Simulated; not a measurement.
# PH2+ (triplet): one geometry, many settings at angle H2–P1–H3 = 158.8°

Aim: run PH2+ (triplet) at one geometry under a spread of methods and options, and see what each costs and gives.

The runs use an electronic-structure code, Gaussian basis; the settings change from run to run.

19 further runs of the same task are left out: 10 that didn't finish, 9 set aside as unsound or not needed.

### Step 1. The geometry

The geometry derives from a PBE0/def2-TZVP stationary point (not a proven minimum). One angle is set to the value named; bond lengths are kept.

3 atoms, charge 1, spin multiplicity 3.

Atoms are counted from 1 here; the program's logs count them from 0.

Bond lengths: P1–H2 1.416 Å, P1–H3 1.416 Å. Angles: H2–P1–H3 158.8°.

Coordinates:

```
atom   x (Å)    y (Å)    z (Å)
  P1  0.0000  -0.0159   0.0000
  H2  0.0000   0.2446  -1.3919
  H3  0.0000   0.2446   1.3919
```

### Step 2. CASCI(4,3)/cc-pVDZ

in.yaml reads:

```yaml
crystal:
  periodic: [false, false, false]
  atoms:
    - {symbol: P, position_ang: [0.000000, -0.015917, 0.000000]}
    - {symbol: H, position_ang: [0.000000, 0.244562, -1.391858]}
    - {symbol: H, position_ang: [0.000000, 0.244562, 1.391858]}
basis:
  gaussian: {orbitals: cc-pVDZ}
total_charge: 1
magnetization: {spin_polarized: false, initial_magnetization: 2}
hamiltonian: {pseudopotentials: {relativity: scalar}}
correlation: {active_space: {window: {electrons: 4, orbitals: 3}, fixed_orbitals: true, states: [{multiplicity: 3, weights: [1, 1, 0.5]}], root: 0}}
accuracy: high
output: {forces: true}
```

Command:

```bash
> dft run in.yaml --threads 1 --pin off --events-out ev --progress --plain --max-ram 2393MiB
```

The program printed:

```text
Functional definition: HF
  name "HF"
  cite "Fock, Z. Phys. 61, 126 (1930) doi:10.1007/BF01340294"
  parent pbe
  exchange = exact_x
  correlation = 0
532 factors; integrals over basis functions are off by at most 2.8e-9 eV
mean field evaluation 1: about -9312.1210 eV, gradient 7.3e0 eV
mean field evaluation 2: about -9312.1307 eV, gradient 7.3e0 eV
mean field evaluation 4: about -9312.5316 eV, gradient 7.2e-1 eV
mean field evaluation 8: about -9312.5464 eV, gradient 2.1e-3 eV
mean field -9312.54638299 eV, -342.2297673043 hartree, gradient 2.7e-8 eV, S^2 2.000000; 0 other end points of the search recorded, 0 dependent functions left out
reference -9312.54638299 eV, -342.2297673043 hartree; 9, 7 occupied and 19, 21 virtual orbitals, 532 factors
state -9312.54638299 eV, -342.2297673043 hartree
state -9304.15628293 eV, -341.9214368139 hartree
state -9303.99105192 eV, -341.9153646864 hartree
the calculation of the forces begins
mean field evaluation 16: about -9312.5307 eV, gradient 1.7e-1 eV
Total energy: -9312.54638299 eV, -342.2297673043 hartree
Relativity: scalar
Atom 0 at     0.000000    -0.015917     0.000000 Å, force     0.000000    -2.460865     0.000000 eV/Å
Atom 1 at     0.000000     0.244562    -1.391858 Å, force    -0.000000     1.230433     0.416647 eV/Å
Atom 2 at     0.000000     0.244562     1.391858 Å, force    -0.000000     1.230433    -0.416647 eV/Å
Dipole moment:     0.000000     0.125953     0.000000 e Å
```

Wall time 0.39 s (1 thread of Arm Neoverse V1, shared host).

From the report: 2 determinants; active occupations (of the averaged states) 1.40, 1.40, 1.20. With so small a space the active step adds no correlation: the energy is the mean field's.

### Step 3. CCSD on UHF/6-31++G**

in.yaml reads:

```yaml
crystal:
  periodic: [false, false, false]
  atoms:
    - {symbol: P, position_ang: [0.000000, -0.015917, 0.000000]}
    - {symbol: H, position_ang: [0.000000, 0.244562, -1.391858]}
    - {symbol: H, position_ang: [0.000000, 0.244562, 1.391858]}
basis:
  gaussian: {orbitals: "6-31++G**"}
total_charge: 1
magnetization: {spin_polarized: true, initial_magnetization: 2}
correlation: {method: ccsd, electrons: all}
```

Same command.

The program printed (excerpt; [...] marks lines left out):

```text
Functional definition: HF
  name "HF"
  cite "Fock, Z. Phys. 61, 126 (1930) doi:10.1007/BF01340294"
  parent pbe
[...]
310 factors; integrals over basis functions are off by at most 1.6e-3 eV
[...]
mean field -9292.39021319 eV, -341.4890417263 hartree, gradient 9.9e-7 eV, S^2 2.030475; 0 other end points of the search recorded, 0 dependent functions left out
reference -9292.39021319 eV, -341.4890417263 hartree; 9, 7 occupied and 26, 28 virtual orbitals, 310 factors
second order -2.42743801 eV of doubles, -0.00000000 eV of singles
cycle   1  -2.82141375 eV  change   -3.9e-1 eV  update   4.9e-2
[...]
cycle  10  -3.01206321 eV  change   -6.7e-6 eV  update   7.0e-6
Total energy: -9295.40227640 eV, -341.5997330078 hartree
```

Wall time 0.51 s (1 thread of Arm Neoverse V1, shared host).

From the report: ⟨S²⟩ of the determinant 2.030 (pure triplet: 2.00); correlation -3.0121 eV; T1 0.010; largest double amplitude 0.08.

### Step 4. HF/def2-mTZVP

in.yaml: that of step 3 with these lines changed.

```diff
@@ -7,5 +7,6 @@
 basis:
-  gaussian: {orbitals: "6-31++G**"}
+  gaussian: {orbitals: def2-mTZVP}
 total_charge: 1
 magnetization: {spin_polarized: true, initial_magnetization: 2}
-correlation: {method: ccsd, electrons: all}
+hamiltonian: {xc: hf}
+output: {orbitals: {seedname: orbitals}}
```

Same command.

The program printed:

```text
Functional definition: HF
  name "HF"
  cite "Fock, Z. Phys. 61, 126 (1930) doi:10.1007/BF01340294"
  parent pbe
  exchange = exact_x
  correlation = 0
247 factors; integrals over basis functions are off by at most 8.6e-4 eV
mean field evaluation 1: about -9292.1370 eV, gradient 7.3e0 eV
mean field evaluation 2: about -9292.1401 eV, gradient 7.3e0 eV
mean field evaluation 4: about -9292.7337 eV, gradient 1.0e0 eV
mean field evaluation 8: about -9292.7543 eV, gradient 4.2e-4 eV
mean field -9292.75427678 eV, -341.5024208166 hartree, gradient 2.3e-5 eV, S^2 2.031466; 0 other end points of the search recorded, 0 dependent functions left out
reference -9292.75427678 eV, -341.5024208166 hartree; 9, 7 occupied and 19, 21 virtual orbitals, 247 factors
Total energy: -9292.75427678 eV, -341.5024208166 hartree
```

It took 0.12 s on 1 thread of Arm Neoverse V1, shared host.

From the report: ⟨S²⟩ of the determinant 2.031 (pure triplet: 2.00).

### Step 5. CASSCF(4,4)/6-31G*

in.yaml reads:

```yaml
crystal:
  periodic: [false, false, false]
  atoms:
    - {symbol: P, position_ang: [0.000000, -0.015917, 0.000000]}
    - {symbol: H, position_ang: [0.000000, 0.244562, -1.391858]}
    - {symbol: H, position_ang: [0.000000, 0.244562, 1.391858]}
basis:
  gaussian: {orbitals: "6-31G*"}
total_charge: 1
magnetization: {spin_polarized: false, initial_magnetization: 2}
correlation: {active_space: {window: {electrons: 4, orbitals: 4}}}
```

Launched as before.

The program printed:

```text
Functional definition: HF
  name "HF"
  cite "Fock, Z. Phys. 61, 126 (1930) doi:10.1007/BF01340294"
  parent pbe
  exchange = exact_x
  correlation = 0
229 factors; integrals over basis functions are off by at most 9.0e-4 eV
mean field evaluation 1: about -9291.6003 eV, gradient 7.7e0 eV
mean field evaluation 2: about -9291.6040 eV, gradient 7.7e0 eV
mean field evaluation 4: about -9292.0249 eV, gradient 7.4e-1 eV
mean field evaluation 8: about -9292.0387 eV, gradient 2.0e-3 eV
mean field -9292.03872720 eV, -341.4761248546 hartree, gradient 1.8e-6 eV, S^2 2.000000; 0 other end points of the search recorded, 0 dependent functions left out
reference -9292.03872720 eV, -341.4761248546 hartree; 9, 7 occupied and 14, 16 virtual orbitals, 229 factors
state -9292.57367070 eV, -341.4957836657 hartree
Total energy: -9292.57367070 eV, -341.4957836657 hartree
```

Run time: 0.21 s. Hardware: 1 thread of Arm Neoverse V1, shared host.

From the report: 36 determinants; active occupations 1.97, 1.00, 1.00, 0.04.

### Step 6. CCSD on UHF/aug-cc-pVDZ

in.yaml reads:

```yaml
crystal:
  periodic: [false, false, false]
  atoms:
    - {symbol: P, position_ang: [0.000000, -0.015917, 0.000000]}
    - {symbol: H, position_ang: [0.000000, 0.244562, -1.391858]}
    - {symbol: H, position_ang: [0.000000, 0.244562, 1.391858]}
basis:
  gaussian: {orbitals: aug-cc-pVDZ, point_charges: [{charge: -0.50, position_ang: [4.247, 0.238, -0.298]}]}
total_charge: 1
magnetization: {spin_polarized: true, initial_magnetization: 2}
correlation: {method: ccsd, electrons: outside_noble_gas}
accuracy: high
```

The command is unchanged.

The program printed (excerpt; [...] marks lines left out):

```text
Functional definition: HF
  name "HF"
  cite "Fock, Z. Phys. 61, 126 (1930) doi:10.1007/BF01340294"
  parent pbe
[...]
783 factors; integrals over basis functions are off by at most 3.6e-9 eV
[...]
mean field -9294.57268745 eV, -341.5692461762 hartree, gradient 1.2e-8 eV, S^2 2.030731; 0 other end points of the search recorded, 0 dependent functions left out
5 core orbitals not correlated: weight in the atoms' cores, before any rotation towards them, 1.000 or more for the frozen orbitals, at most 0.000 for the correlated occupied ones
reference -9294.57268745 eV, -341.5692461762 hartree; 4, 2 occupied and 36, 38 virtual orbitals, 783 factors
second order -2.29430480 eV of doubles, -0.00000000 eV of singles
cycle   1  -2.74951068 eV  change   -4.6e-1 eV  update   5.3e-2
[...]
cycle  23  -2.95465414 eV  change   1.6e-10 eV  update  4.3e-10
Total energy: -9297.52734159 eV, -341.6778277130 hartree
```

It took 1.2 s on 1 thread of Arm Neoverse V1, shared host.

From the report: ⟨S²⟩ of the determinant 2.031 (pure triplet: 2.00); correlation -2.9547 eV; T1 0.017; largest double amplitude 0.08.

### Step 7. CCSD(T) on UHF/cc-pVTZ

in.yaml reads:

```yaml
crystal:
  periodic: [false, false, false]
  atoms:
    - {symbol: P, position_ang: [0.000000, -0.015917, 0.000000]}
    - {symbol: H, position_ang: [0.000000, 0.244562, -1.391858]}
    - {symbol: H, position_ang: [0.000000, 0.244562, 1.391858]}
basis:
  gaussian: {orbitals: cc-pVTZ}
total_charge: 1
magnetization: {spin_polarized: true, initial_magnetization: 2}
hamiltonian: {pseudopotentials: {relativity: none}}
correlation: {method: ccsd_t, electrons: valence}
```

Launched as before.

The program printed (excerpt; [...] marks lines left out):

```text
Functional definition: HF
  name "HF"
  cite "Fock, Z. Phys. 61, 126 (1930) doi:10.1007/BF01340294"
  parent pbe
[...]
340 factors; integrals over basis functions are off by at most 1.2e-3 eV
[...]
mean field -9293.24194097 eV, -341.5203421450 hartree, gradient 3.6e-6 eV, S^2 2.031434; 0 other end points of the search recorded, 0 dependent functions left out
5 core orbitals not correlated: weight in the atoms' cores, before any rotation towards them, 1.000 or more for the frozen orbitals, at most 0.000 for the correlated occupied ones
reference -9293.24194097 eV, -341.5203421450 hartree; 4, 2 occupied and 53, 55 virtual orbitals, 340 factors
second order -2.81648905 eV of doubles, -0.00000000 eV of singles
cycle   1  -3.27293506 eV  change   -4.6e-1 eV  update   5.3e-2
[...]
cycle  11  -3.48275944 eV  change    2.8e-7 eV  update   2.6e-6
perturbative correction -0.10962151 eV, -0.0040285163 hartree
Total energy: -9296.83432192 eV, -341.6523597099 hartree
```

Wall time 0.99 s (1 thread of Arm Neoverse V1, shared host).

From the report: ⟨S²⟩ of the determinant 2.031 (pure triplet: 2.00); correlation -3.5924 eV; T1 0.018; largest double amplitude 0.08.

### Step 8. All runs side by side

```
                                                         level         correlated  functions  energy (eV)    time
CASCI(4,3)/cc-pVDZ (lowest root of an average, relativity set)                            28   -9312.5464  0.39 s
                                         CCSD on UHF/6-31++G**                all         35   -9295.4023  0.51 s
                                                 HF/def2-mTZVP                            28   -9292.7543  0.12 s
                                            CASSCF(4,4)/6-31G*                            23   -9292.5737  0.21 s
               CCSD on UHF/aug-cc-pVDZ (beside a point charge)  outside noble gas         45   -9297.5273   1.2 s
                                        CCSD(T) on UHF/cc-pVTZ            valence         62   -9296.8343  0.99 s
```

### Step 9. What came out

| quantity | value |
| --- | --- |
| runs | 6 |
| quickest | HF/def2-mTZVP, 0.12 s |
| slowest | CCSD on UHF/aug-cc-pVDZ (beside a point charge), 1.2 s |

In words: Total energies in different bases, with other cores or another treatment of relativity can't be set against each other. CCSD on UHF/aug-cc-pVDZ (beside a point charge) took 10 times as long as HF/def2-mTZVP; the jobs differ in more than the method.
